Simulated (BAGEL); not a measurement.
# PBE0/def2-SVP (density fitting with cc-pvqz-jkfit) run of C3H3NO (isoxazole)

Aim: the energy change on altering one bond length of C3H3NO (isoxazole) at PBE0/def2-SVP (density fitting with cc-pvqz-jkfit), from 2 runs. 

The results are computed with BAGEL 1.2.2.

**Experimental background.**

NIST CCCBDB quotes, for the gas: dipole moment 2.9 D.

The runs below are set against these values where they give the same quantity.

## 1. Starting point

C3H3NO has 8 atoms, charge 0, and is taken as a singlet. SMILES: `c1cnoc1`. The shape is that of a PBE0-D4/def2-TZVP optimisation.

Bond lengths: C1–C2 1.416 Å, C2–N3 1.302 Å, N3–O4 1.373 Å, C1–C5 1.352 Å, O4–C5 1.333 Å, C1–H6 1.076 Å, C2–H7 1.080 Å, C5–H8 1.079 Å. Some angles: C1–C2–N3 112.0°, C2–C1–C5 102.7°, C2–N3–O4 105.7°, N3–O4–C5 109.2°, C1–C5–O4 110.4°, C1–C2–H7 129.0°, N3–C2–H7 119.0°, C2–C1–H6 128.9°, C5–C1–H6 128.4°, C1–C5–H8 133.5°.

## 2. The energy at PBE0/def2-SVP (density fitting with cc-pvqz-jkfit)

File input.json:

```json
{ "bagel" : [

{
  "title" : "molecule",
  "basis" : "svp",
  "df_basis" : "cc-pvqz-jkfit",
  "angstrom" : true,
  "geometry" : [
    { "atom" : "C", "xyz" : [   -0.448560,    0.323920,    0.550530 ] },
    { "atom" : "C", "xyz" : [    0.930390,    0.004240,    0.565420 ] },
    { "atom" : "N", "xyz" : [    1.319760,   -0.531700,   -0.555820 ] },
    { "atom" : "O", "xyz" : [    0.201800,   -0.582400,   -1.350410 ] },
    { "atom" : "C", "xyz" : [   -0.833500,   -0.073710,   -0.683040 ] },
    { "atom" : "H", "xyz" : [   -1.046700,    0.771910,    1.325180 ] },
    { "atom" : "H", "xyz" : [    1.652480,    0.146850,    1.356160 ] },
    { "atom" : "H", "xyz" : [   -1.775670,   -0.059120,   -1.208020 ] }
  ]
},
{
  "title" : "ks",
  "xc_func" : "pbe0"
},
{
  "title" : "print",
  "file" : "orbitals.molden",
  "orbitals" : true
}

]}
```

Launch:

```bash
BAGEL_NUM_THREADS=1 BAGEL input.json > input.out
```

Output:

```text
* using 1 threads per process

  ===============================================================
  ===============================================================

  *** Geometry ***

  { "atom" : "C", "xyz" : [     -0.847656,      0.612120,      1.040351 ] },
  { "atom" : "C", "xyz" : [      1.758182,      0.008012,      1.068489 ] },
  { "atom" : "N", "xyz" : [      2.493985,     -1.004767,     -1.050348 ] },
  { "atom" : "O", "xyz" : [      0.381347,     -1.100576,     -2.551905 ] },
  { "atom" : "C", "xyz" : [     -1.575087,     -0.139292,     -1.290759 ] },
  { "atom" : "H", "xyz" : [     -1.977976,      1.458698,      2.504227 ] },
  { "atom" : "H", "xyz" : [      3.122735,      0.277506,      2.562771 ] },
  { "atom" : "H", "xyz" : [     -3.355530,     -0.111721,     -2.282827 ] },

  Number of auxiliary basis functions:      683

  Since a DF basis is specified, we compute 2- and 3-index integrals:
    o Being stored without compression. Storage requirement is 0.039 GB

  Number of basis functions:       85
  Number of electrons      :       36

    * METHOD: MOLECULE                             0.49

  *** Kohn-Sham DFT ***

    * Removing 16055 points whose weight is below 1.00e-10
    * Grid points: 103193

  === Nuclear Repulsion ===
   163.2349378865

       - DIIS with orbital gradients will be used.

  === KS iteration (pbe0 / svp) ===
      0       -212.12755808          0.15455019           0.35
      1       -190.05001513          0.16865880           0.34
      2       -189.21031063          0.22023474           0.33
      3       -234.68702921          0.12814522           0.33
      4       -237.66217952          0.10289460           0.33
      5       -244.05948463          0.05702118           0.33
      6       -244.96043788          0.03495448           0.33
      7       -245.05850466          0.03201547           0.33
      8       -245.56035476          0.00571228           0.33
      9       -245.56911643          0.00382991           0.33
     10       -245.57496892          0.00134396           0.33
     11       -245.57564071          0.00060561           0.34
     12       -245.57581849          0.00010579           0.34
     13       -245.57582343          0.00002787           0.33
     14       -245.57582365          0.00001880           0.33
     15       -245.57582380          0.00000483           0.33
     16       -245.57582381          0.00000356           0.34
     17       -245.57582381          0.00000048           0.34
     18       -245.57582381          0.00000056           0.33
     19       -245.57582381          0.00000014           0.34
     20       -245.57582381          0.00000007           0.33
     21       -245.57582381          0.00000002           0.33
     22       -245.57582381          0.00000002           0.34
     23       -245.57582381          0.00000001           0.33
    * SCF iteration converged.

    * Permanent dipole moment:
           (    0.839224,    -0.452116,    -0.641343) a.u.

    * METHOD: KS                                   8.60

    * METHOD: PRINT                                0.02

  ===============================================================
```

It took 9.3 s on 1 thread of Arm Neoverse V1, shared host; peak memory 0.42 GiB.

## 3. The distorted shape at the same level

File dft.json:

```json
{ "bagel": [

{
  "title": "molecule",
  "basis": "svp",
  "df_basis": "cc-pvqz-jkfit",
  "angstrom": true,
  "geometry": [
    { "atom": "C", "xyz": [      -1.026220,       0.209834,      -0.082049 ] },
    { "atom": "C", "xyz": [       0.352730,      -0.109846,      -0.067159 ] },
    { "atom": "N", "xyz": [       0.742100,      -0.645786,      -1.188399 ] },
    { "atom": "O", "xyz": [      -0.375860,      -0.696486,      -1.982989 ] },
    { "atom": "C", "xyz": [      -1.411160,      -0.187796,      -1.315619 ] },
    { "atom": "H", "xyz": [      -1.624360,       0.657824,       0.692601 ] },
    { "atom": "H", "xyz": [       1.652480,       0.146850,       1.356160 ] },
    { "atom": "H", "xyz": [      -2.353330,      -0.173206,      -1.840599 ] }
  ]
},

{
  "title": "ks",
  "xc_func": "pbe0"
},

{
  "title": "print",
  "file": "orbitals.molden",
  "orbitals": true
}

]}
```

Launch:

```bash
BAGEL_NUM_THREADS=1 BAGEL dft.json > dft.out
```

Output:

```text
* using 1 threads per process

  ===============================================================
  ===============================================================

  *** Geometry ***

  { "atom" : "C", "xyz" : [     -1.939275,      0.396529,     -0.155050 ] },
  { "atom" : "C", "xyz" : [      0.666563,     -0.207579,     -0.126912 ] },
  { "atom" : "N", "xyz" : [      1.402366,     -1.220359,     -2.245749 ] },
  { "atom" : "O", "xyz" : [     -0.710272,     -1.316168,     -3.747306 ] },
  { "atom" : "C", "xyz" : [     -2.666706,     -0.354883,     -2.486160 ] },
  { "atom" : "H", "xyz" : [     -3.069596,      1.243107,      1.308826 ] },
  { "atom" : "H", "xyz" : [      3.122735,      0.277506,      2.562771 ] },
  { "atom" : "H", "xyz" : [     -4.447149,     -0.327312,     -3.478228 ] },

  Number of auxiliary basis functions:      683

  Since a DF basis is specified, we compute 2- and 3-index integrals:
    o Being stored without compression. Storage requirement is 0.039 GB

  Number of basis functions:       85
  Number of electrons      :       36

    * METHOD: MOLECULE                             0.48

  *** Kohn-Sham DFT ***

    * Removing 15266 points whose weight is below 1.00e-10
    * Grid points: 103982

  === Nuclear Repulsion ===
   160.5358455622

       - DIIS with orbital gradients will be used.

  === KS iteration (pbe0 / svp) ===
      0       -213.04090728          0.16120403           0.35
      1       -187.12537067          0.17894050           0.33
      2       -191.79197030          0.24616641           0.33
      3       -227.63628969          0.13822836           0.33
      4       -238.59518138          0.09502471           0.33
      5       -241.94242144          0.06908294           0.33
      6       -244.77356955          0.03506553           0.33
      7       -245.22644676          0.01807725           0.33
      8       -245.40434079          0.00799637           0.33
      9       -245.42284129          0.00547454           0.33
     10       -245.43610624          0.00138528           0.33
     11       -245.43683227          0.00055155           0.33
     12       -245.43700550          0.00020090           0.33
     13       -245.43702693          0.00004598           0.33
     14       -245.43702759          0.00003414           0.33
     15       -245.43702812          0.00000573           0.33
     16       -245.43702814          0.00000239           0.33
     17       -245.43702814          0.00000158           0.33
     18       -245.43702815          0.00000082           0.33
     19       -245.43702815          0.00000020           0.33
     20       -245.43702815          0.00000007           0.33
     21       -245.43702815          0.00000007           0.33
     22       -245.43702815          0.00000001           0.33
     23       -245.43702815          0.00000001           0.33
    * SCF iteration converged.

    * Permanent dipole moment:
           (    0.940330,    -0.434021,    -0.535376) a.u.

    * METHOD: KS                                   8.46

    * METHOD: PRINT                                0.02

  ===============================================================
```

It took 9.3 s on 1 thread of Arm Neoverse V1, shared host; peak memory 0.42 GiB.

## 4. What came out

At PBE0/def2-SVP (density fitting with cc-pvqz-jkfit):

| quantity | value |
| --- | --- |
| first shape: total energy | -245.57582 Eh |
| first shape: dipole moment | 2.92 D |
| first shape: HOMO energy | -7.86 eV |
| first shape: LUMO energy | -0.36 eV |
| first shape: HOMO–LUMO gap | 7.50 eV |
| distorted shape: total energy | -245.43703 Eh |
| distorted shape: dipole moment | 2.96 D |
| distorted shape: HOMO energy | -8.04 eV |
| distorted shape: LUMO energy | -2.58 eV |
| distorted shape: HOMO–LUMO gap | 5.46 eV |
| energy change with the C2–H7 bond stretched from 1.080 to 1.944 Å | 3.777 eV |

What this shows: With the C2–H7 bond stretched from 1.080 to 1.944 Å the energy rises by 3.78 eV (87 kcal/mol). The first shape isn't relaxed at this level, so the change isn't measured from a minimum. A restricted reference can't describe the breaking bond well at this length. Experiment gives 2.90 D for the dipole moment (NIST CCCBDB), so the computed value is 0.02 D (0.7 %) too high.
